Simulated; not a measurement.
According to the unnamed program at the PBE level (PAW), MgS in the rock salt structure (Fm-3m) relaxes to a = 5.230 Å. Mg has 6 nearest neighbours from 2.61 Å (octahedral); S has 6 nearest neighbours from 2.61 Å (octahedral). Its formation energy from the elements is -1.44 eV/atom, with no fitted shifts.

The Kohn–Sham gap is 2.76 eV (indirect). The valence maximum lies at Γ and the conduction minimum at X (3 equivalent valleys). The electron mass is 0.29, 0.29, 0.52 mₑ (principal values).

An equation-of-state fit gives a bulk modulus of 739 kbar.

Measured, for comparison: a (Å) 5.188 [static lattice; 0 K; as given in Tamar Goldzak, Xiao Wang, Hong-Zhou Ye et al., The Journal of Chemical Physics (2022), arXiv:2208.04865] against 5.230; B₀ (GPa) 81.0 [static lattice; 0 K; as given in Tamar Goldzak, Xiao Wang, Hong-Zhou Ye et al., The Journal of Chemical Physics (2022), arXiv:2208.04865] against 73.9; ΔH_f (eV/atom) -1.79 [room temperature; 298 K; as given in Yubo Zhang, Daniil A. Kitchaev, Julia Yang et al., npj Computational Materials (2018), doi:10.1038/s41524-018-0065-z] against -1.44. The calculation is for a static lattice.

The PBE relaxation kept the symmetry of its start. The references are the lowest solids computed at this level, not always the standard phases.

Potentials: the earlier of the program's two PAW sets.
